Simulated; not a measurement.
# CH5 (doublet): correlated methods under varied settings at distance H1–H2 along a hydrogen transfer = 0.814 Å

What do other methods and options give for CH5 (doublet) at this geometry, and how long do they take?

The runs use an electronic-structure code, Gaussian basis; the settings change from run to run.

8 further runs of the same task are left out: 1 for a mislabelled method, 6 that didn't finish, 1 set aside as unsound or not needed.

**1. What is computed**

The geometry derives from fragments relaxed apart (PBE0/def2-TZVP) and kept rigid, so it is no stationary point. A hydrogen atom is moved between rigid fragments.

6 atoms, charge 0, spin multiplicity 2.

Atoms are counted from 1 here; the program's logs count them from 0.

Bond lengths: H1–H2 0.814 Å, C3–H4 1.080 Å, C3–H5 1.080 Å, C3–H6 1.080 Å. Angles: H4–C3–H5 120.0°, H4–C3–H6 120.0°, H5–C3–H6 120.0°.

As a file:

```xyz
6

H    -2.0929    0.0000    0.0000
H    -1.2789    0.0000    0.0000
C     0.2261    0.0000    0.0000
H     0.2261   -1.0800    0.0000
H     0.2261    0.5400    0.9353
H     0.2261    0.5400   -0.9353
```

**2. CISDT/STO-3G**

in.yaml reads:

```yaml
crystal:
  periodic: [false, false, false]
  atoms:
    - {symbol: H, position_ang: [-2.092943, 0.000000, 0.000000]}
    - {symbol: H, position_ang: [-1.278943, 0.000000, 0.000000]}
    - {symbol: C, position_ang: [0.226057, 0.000000, 0.000000]}
    - {symbol: H, position_ang: [0.226057, -1.080023, 0.000000]}
    - {symbol: H, position_ang: [0.226057, 0.540011, 0.935327]}
    - {symbol: H, position_ang: [0.226057, 0.540012, -0.935327]}
basis:
  gaussian: {orbitals: STO-3G}
magnetization: {spin_polarized: false, initial_magnetization: 1}
correlation: {active_space: {ras: {orbitals: [4, 1, 4], electrons: 9, max_holes: 3, max_particles: 3}, fixed_orbitals: true}}
```

Launch:

```bash
> dft run in.yaml --threads 1 --pin off --events-out ev --progress --plain --max-ram 2393MiB
```

Output:

```text
Functional definition: HF
  name "HF"
  cite "Fock, Z. Phys. 61, 126 (1930) doi:10.1007/BF01340294"
  parent pbe
  exchange = exact_x
  correlation = 0
129 factors; integrals over basis functions are off by at most 3.8e-5 eV
mean field evaluation 1: about -1092.0541 eV, gradient 6.8e0 eV
mean field evaluation 2: about -1092.1024 eV, gradient 6.8e0 eV
mean field evaluation 4: about -1092.4796 eV, gradient 6.0e-1 eV
mean field evaluation 8: about -1092.4816 eV, gradient 8.2e-6 eV
mean field -1092.48160203 eV, -40.1479583638 hartree, gradient 1.8e-6 eV, S^2 0.750000; 0 other end points of the search recorded, 0 dependent functions left out
reference -1092.48160203 eV, -40.1479583638 hartree; 6, 5 occupied and 4, 5 virtual orbitals, 129 factors
state -1094.89485344 eV, -40.2366437174 hartree
Total energy: -1094.89485344 eV, -40.2366437174 hartree
```

It took 0.21 s on 1 thread of Intel Xeon Platinum 8488C, shared host.

From the report: 1,933 determinants.

**3. MP2 on UHF/6-31G**

in.yaml, as its differences from that of step 2:

```diff
@@ -10,4 +10,5 @@
 basis:
-  gaussian: {orbitals: STO-3G}
-magnetization: {spin_polarized: false, initial_magnetization: 1}
-correlation: {active_space: {ras: {orbitals: [4, 1, 4], electrons: 9, max_holes: 3, max_particles: 3}, fixed_orbitals: true}}
+  gaussian: {orbitals: 6-31G}
+magnetization: {spin_polarized: true, initial_magnetization: 1}
+correlation: {method: mp2, electrons: valence}
+scf: {lower_state_search: off}
```

Launched as before.

Output:

```text
Functional definition: HF
  name "HF"
  cite "Fock, Z. Phys. 61, 126 (1930) doi:10.1007/BF01340294"
  parent pbe
  exchange = exact_x
  correlation = 0
these checks for a lower state are left out or cut short: stability, starts, cluster_reference, orbital_swaps, neighbouring_geometries, increment
287 factors; integrals over basis functions are off by at most 8.5e-4 eV
mean field evaluation 1: about -1104.9757 eV, gradient 1.0e1 eV
mean field evaluation 2: about -1104.9721 eV, gradient 1.0e1 eV
mean field evaluation 4: about -1105.7972 eV, gradient 1.5e0 eV
mean field evaluation 8: about -1105.8301 eV, gradient 4.7e-3 eV
mean field -1105.83013086 eV, -40.6385077506 hartree, gradient 5.0e-6 eV, S^2 0.779298; 0 other end points of the search recorded, 0 dependent functions left out
1 core orbitals not correlated: weight in the atoms' cores, before any rotation towards them, 1.000 or more for the frozen orbitals, at most 0.000 for the correlated occupied ones
reference -1105.83013086 eV, -40.6385077506 hartree; 5, 4 occupied and 13, 14 virtual orbitals, 287 factors
second order -2.63709604 eV of doubles, -0.00000000 eV of singles
Total energy: -1108.46722691 eV, -40.7354192427 hartree
Checks for a lower state left out: stability, starts, cluster_reference, orbital_swaps, neighbouring_geometries, increment
```

It took 0.09 s on 1 thread of Intel Xeon Platinum 8488C, shared host.

From the report: ⟨S²⟩ of the determinant 0.779 (pure doublet: 0.75).

**4. CCSD(T) on ROHF/6-31G***

in.yaml, as its differences from that of step 3:

```diff
@@ -10,5 +10,5 @@
 basis:
-  gaussian: {orbitals: 6-31G}
-magnetization: {spin_polarized: true, initial_magnetization: 1}
-correlation: {method: mp2, electrons: valence}
-scf: {lower_state_search: off}
+  gaussian: {orbitals: "6-31G*"}
+magnetization: {spin_polarized: false, initial_magnetization: 1}
+correlation: {method: ccsd_t, electrons: outside_noble_gas}
+accuracy: high
```

Launched as before.

Output:

```text
Functional definition: HF
  name "HF"
  cite "Fock, Z. Phys. 61, 126 (1930) doi:10.1007/BF01340294"
  parent pbe
  exchange = exact_x
  correlation = 0
554 factors; integrals over basis functions are off by at most 2.6e-9 eV
mean field evaluation 1: about -1105.2247 eV, gradient 1.4e1 eV
mean field evaluation 2: about -1105.2236 eV, gradient 1.4e1 eV
mean field evaluation 4: about -1105.9399 eV, gradient 1.9e0 eV
mean field evaluation 8: about -1105.9658 eV, gradient 1.8e-4 eV
mean field evaluation 16: about -1105.9421 eV, gradient 1.9e0 eV
mean field -1105.96576362 eV, -40.6434921624 hartree, gradient 1.1e-8 eV, S^2 0.750000; 0 other end points of the search recorded, 0 dependent functions left out
1 core orbitals not correlated: weight in the atoms' cores, before any rotation towards them, 1.000 or more for the frozen orbitals, at most 0.000 for the correlated occupied ones
reference -1105.96576362 eV, -40.6434921624 hartree; 5, 4 occupied and 19, 20 virtual orbitals, 554 factors
second order -3.72710135 eV of doubles, -0.09827603 eV of singles
cycle   1  -4.33145064 eV  change   -5.0e-1 eV  update   5.5e-2
cycle   2  -4.54462891 eV  change   -2.1e-1 eV  update   2.2e-2
cycle   3  -4.57562051 eV  change   -3.1e-2 eV  update   9.5e-3
cycle   4  -4.57485014 eV  change    7.7e-4 eV  update   4.3e-3
cycle   5  -4.57524135 eV  change   -3.9e-4 eV  update   1.4e-3
cycle   6  -4.57531662 eV  change   -7.5e-5 eV  update   3.6e-4
cycle   7  -4.57532828 eV  change   -1.2e-5 eV  update   1.3e-4
cycle   8  -4.57531725 eV  change    1.1e-5 eV  update   4.3e-5
cycle   9  -4.57530380 eV  change    1.3e-5 eV  update   1.4e-5
cycle  10  -4.57530497 eV  change   -1.2e-6 eV  update   4.5e-6
cycle  11  -4.57530419 eV  change    7.9e-7 eV  update   1.0e-6
cycle  12  -4.57530387 eV  change    3.1e-7 eV  update   3.1e-7
cycle  13  -4.57530358 eV  change    3.0e-7 eV  update   7.9e-8
cycle  14  -4.57530352 eV  change    5.4e-8 eV  update   2.5e-8
cycle  15  -4.57530353 eV  change   -4.7e-9 eV  update   1.4e-8
cycle  16  -4.57530359 eV  change   -6.2e-8 eV  update   5.0e-8
cycle  17  -4.57530359 eV  change    2.3e-9 eV  update   1.6e-8
cycle  18  -4.57530359 eV  change  -6.4e-11 eV  update   4.7e-9
cycle  19  -4.57530358 eV  change    1.4e-9 eV  update   1.2e-9
cycle  20  -4.57530358 eV  change   3.0e-10 eV  update  3.8e-10
perturbative correction -0.07806917 eV, -0.0028689890 hartree
Total energy: -1110.61913637 eV, -40.8145004570 hartree
```

It took 0.57 s on 1 thread of Intel Xeon Platinum 8488C, shared host.

From the report: correlation -4.6534 eV; T1 0.024; largest double amplitude 0.07.

**5. MRCISD+Q(3,5)/6-31G**

in.yaml, as its differences from that of step 4:

```diff
@@ -10,5 +10,5 @@
 basis:
-  gaussian: {orbitals: "6-31G*"}
+  gaussian: {orbitals: 6-31G}
 magnetization: {spin_polarized: false, initial_magnetization: 1}
-correlation: {method: ccsd_t, electrons: outside_noble_gas}
-accuracy: high
+correlation: {method: fic_mrcisd_q, electrons: outside_noble_gas, active_space: {window: {electrons: 3, orbitals: 5}, states: [{multiplicity: 2, weights: [0.5, 1, 0.5, 1]}]}}
+scf: {lower_state_search: off}
```

The command is unchanged.

Output:

```text
Functional definition: HF
  name "HF"
  cite "Fock, Z. Phys. 61, 126 (1930) doi:10.1007/BF01340294"
  parent pbe
  exchange = exact_x
  correlation = 0
these checks for a lower state are left out or cut short: stability, starts, cluster_reference, orbital_swaps, neighbouring_geometries, increment
441 factors; integrals over basis functions are off by at most 7.4e-8 eV
mean field evaluation 1: about -1104.9586 eV, gradient 1.3e1 eV
mean field evaluation 2: about -1104.9550 eV, gradient 1.3e1 eV
mean field evaluation 4: about -1105.6245 eV, gradient 1.7e0 eV
mean field evaluation 8: about -1105.6498 eV, gradient 7.0e-3 eV
mean field -1105.64980060 eV, -40.6318807358 hartree, gradient 7.5e-6 eV, S^2 0.750000; 0 other end points of the search recorded, 0 dependent functions left out
reference -1105.64980060 eV, -40.6318807358 hartree; 6, 5 occupied and 13, 14 virtual orbitals, 441 factors
state -1105.49846982 eV, -40.6263194322 hartree
state -1098.58285252 eV, -40.3721751839 hartree
state -1096.71695544 eV, -40.3036047308 hartree
state -1096.71695440 eV, -40.3036046926 hartree
contracted CI cycle   1: correlation 0.00000000 eV, 0.0000000000 hartree, residual 1.48e1 eV
contracted CI cycle   2: correlation -3.21743202 eV, -0.1182384459 hartree, residual 3.52e0 eV
contracted CI cycle   3: correlation -3.44005878 eV, -0.1264198285 hartree, residual 8.54e-1 eV
contracted CI cycle   4: correlation -3.45461449 eV, -0.1269547409 hartree, residual 2.23e-1 eV
contracted CI cycle   5: correlation -3.45554282 eV, -0.1269888564 hartree, residual 5.74e-2 eV
contracted CI cycle   6: correlation -3.45561952 eV, -0.1269916752 hartree, residual 1.72e-2 eV
contracted CI cycle   7: correlation -3.45562736 eV, -0.1269919633 hartree, residual 5.67e-3 eV
contracted CI cycle   8: correlation -3.45562802 eV, -0.1269919875 hartree, residual 1.45e-3 eV
contracted CI cycle   9: correlation -3.45562806 eV, -0.1269919889 hartree, residual 3.56e-4 eV
state -1105.49846982 eV, -40.6263194322 hartree; corrected -1109.18160527 eV, -40.7616721633 hartree
contracted CI cycle   1: correlation 0.00000000 eV, 0.0000000000 hartree, residual 1.40e1 eV
contracted CI cycle   2: correlation -3.07541776 eV, -0.1130195182 hartree, residual 2.70e0 eV
contracted CI cycle   3: correlation -3.22065271 eV, -0.1183568040 hartree, residual 7.50e-1 eV
contracted CI cycle   4: correlation -3.23328039 eV, -0.1188208627 hartree, residual 2.57e-1 eV
contracted CI cycle   5: correlation -3.23515224 eV, -0.1188896520 hartree, residual 1.29e-1 eV
contracted CI cycle   6: correlation -3.23576013 eV, -0.1189119917 hartree, residual 7.33e-2 eV
contracted CI cycle   7: correlation -3.23589642 eV, -0.1189170000 hartree, residual 2.61e-2 eV
contracted CI cycle   8: correlation -3.23591068 eV, -0.1189175240 hartree, residual 8.03e-3 eV
contracted CI cycle   9: correlation -3.23591202 eV, -0.1189175735 hartree, residual 2.62e-3 eV
contracted CI cycle  10: correlation -3.23591219 eV, -0.1189175796 hartree, residual 8.93e-4 eV
state -1098.58285252 eV, -40.3721751839 hartree; corrected -1102.03452083 eV, -40.4990216545 hartree
contracted CI cycle   1: correlation 0.00000000 eV, 0.0000000000 hartree, residual 1.39e1 eV
contracted CI cycle   2: correlation -2.96462637 eV, -0.1089480097 hartree, residual 2.71e0 eV
contracted CI cycle   3: correlation -3.11082862 eV, -0.1143208434 hartree, residual 7.79e-1 eV
contracted CI cycle   4: correlation -3.12641076 eV, -0.1148934764 hartree, residual 3.41e-1 eV
contracted CI cycle   5: correlation -3.13257005 eV, -0.1151198259 hartree, residual 3.50e-1 eV
contracted CI cycle   6: correlation -3.13804143 eV, -0.1153208956 hartree, residual 2.36e-1 eV
contracted CI cycle   7: correlation -3.13929087 eV, -0.1153668117 hartree, residual 7.17e-2 eV
contracted CI cycle   8: correlation -3.13939174 eV, -0.1153705185 hartree, residual 1.96e-2 eV
contracted CI cycle   9: correlation -3.13939997 eV, -0.1153708210 hartree, residual 6.36e-3 eV
contracted CI cycle  10: correlation -3.13940109 eV, -0.1153708620 hartree, residual 2.66e-3 eV
contracted CI cycle  11: correlation -3.13940127 eV, -0.1153708689 hartree, residual 1.07e-3 eV
contracted CI cycle  12: correlation -3.13940130 eV, -0.1153708698 hartree, residual 4.01e-4 eV
contracted CI cycle   1: correlation 0.00000000 eV, 0.0000000000 hartree, residual 1.39e1 eV
contracted CI cycle   2: correlation -2.96458292 eV, -0.1089464129 hartree, residual 2.70e0 eV
contracted CI cycle   3: correlation -3.11062038 eV, -0.1143131906 hartree, residual 7.79e-1 eV
contracted CI cycle   4: correlation -3.12615958 eV, -0.1148842455 hartree, residual 3.40e-1 eV
contracted CI cycle   5: correlation -3.13225981 eV, -0.1151084250 hartree, residual 3.48e-1 eV
contracted CI cycle   6: correlation -3.13764349 eV, -0.1153062714 hartree, residual 2.34e-1 eV
contracted CI cycle   7: correlation -3.13886760 eV, -0.1153512568 hartree, residual 7.07e-2 eV
contracted CI cycle   8: correlation -3.13896487 eV, -0.1153548314 hartree, residual 1.92e-2 eV
contracted CI cycle   9: correlation -3.13897258 eV, -0.1153551147 hartree, residual 6.08e-3 eV
contracted CI cycle  10: correlation -3.13897356 eV, -0.1153551505 hartree, residual 2.43e-3 eV
contracted CI cycle  11: correlation -3.13897371 eV, -0.1153551561 hartree, residual 9.47e-4 eV
contracted CI cycle  12: correlation -3.13897373 eV, -0.1153551568 hartree, residual 3.19e-4 eV
state -1096.71695544 eV, -40.3036047308 hartree; corrected -1100.10719757 eV, -40.4281938311 hartree
state -1096.71695440 eV, -40.3036046926 hartree; corrected -1100.10719653 eV, -40.4281937929 hartree
an earlier search ended where averaged states of different weights were degenerate, so these states were given the mean of their weights and the orbitals were optimised with it
Total energy: -1102.26203968 eV, -40.5073828181 hartree
Checks for a lower state left out: stability, starts, cluster_reference, orbital_swaps, neighbouring_geometries, increment
```

It took 1.2 s on 1 thread of Intel Xeon Platinum 8488C, shared host.

From the report: 28 determinants; active occupations (of the averaged states) 1.98, 0.33, 0.25, 0.25, 0.19.

**6. The runs in one table**

Where basis and cores are those of an earlier FCI/6-31G run (-1109.2122 eV), and the state is the same kind, the miss against it is given.

```csv
level,correlated,functions,energy (eV),from FCI (meV),time
CISDT/STO-3G,outside noble gas,10,-1094.8949,,0.21 s
MP2 on UHF/6-31G,valence,19,-1108.4672,745.0,0.09 s
CCSD(T) on ROHF/6-31G*,outside noble gas,25,-1110.6191,,0.57 s
"MRCISD+Q(3,5)/6-31G (mean of several states)",outside noble gas,19,-1102.2620,,1.2 s
```

**7. Outcome**

| quantity | value |
| --- | --- |
| runs | 4 |
| quickest | MP2 on UHF/6-31G, 0.09 s |
| slowest | MRCISD+Q(3,5)/6-31G (mean of several states), 1.2 s |

What this shows: Total energies in different bases, with other cores or another treatment of relativity can't be set against each other. MRCISD+Q(3,5)/6-31G (mean of several states) took 13 times as long as MP2 on UHF/6-31G; the jobs differ in more than the method.
